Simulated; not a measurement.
In DFT-PBE with PAW potentials, KTaO3 in the cubic perovskite structure (Pm-3m) relaxes to a = 4.024 Å. K has 12 nearest neighbours from 2.85 Å (cuboctahedral); Ta has 6 nearest neighbours from 2.01 Å (octahedral). Against the elements it lies at -255 kJ/mol-atom, with no fitted shifts.

It is gapped at this level: 2.16 eV (indirect). The valence maximum lies at R and the conduction minimum at Γ. The screened hybrid HSE06 puts the gap at 3.49 eV. Gap from PBE with spin–orbit coupling: 2.02 eV.

The bulk modulus is 188 GPa. The relaxed-ion elastic constants in GPa are C11 = 415, C12 = 75.1, C44 = 98.5. The elastic constants imply a Debye temperature near 594 K. Perturbation theory gives ε∞ = 5.41. Born charges are K +1.15, Ta +8.74, O -3.30 e. The phonon dispersion is unstable, down to 88i cm⁻¹. Without the LO–TO term the highest mode at Γ lies at 62.4 meV. Bader charges are K +0.82, Ta +2.91, O -1.24 e.

Measured, for comparison: gap (eV) 3.64 [indirect; temperature not stated; as given in Burak Himmetoglu, Anderson Janotti, Journal of Physics Condensed Matter (2016), arXiv:1601.06205] against 2.16 (2.02 with spin–orbit coupling); HSE06 3.49; B₀ (GPa) 220 [temperature not stated; as given in S. Tinte, M. G. Stachiotti, C. O. Rodriguez et al., Physical review. B, Condensed matter (1998), arXiv:cond-mat/9809379] against 188; ε∞ 4.59 [room temperature; 300 K; as given in Yoshimasa Fujii, Tunetaro Sakudo, Journal of the Physical Society of Japan (1976), doi:10.1143/jpsj.41.888] against 5.41. The calculation is for a static lattice.

The cell was relaxed with PBE under the symmetry of its start. No spin polarisation was allowed. The references are the lowest solids computed at this level, not always the standard phases (solids in place of the gases). Spin–orbit coupling is left out wherever it is not named.

Potentials: the later of the program's two PAW sets.
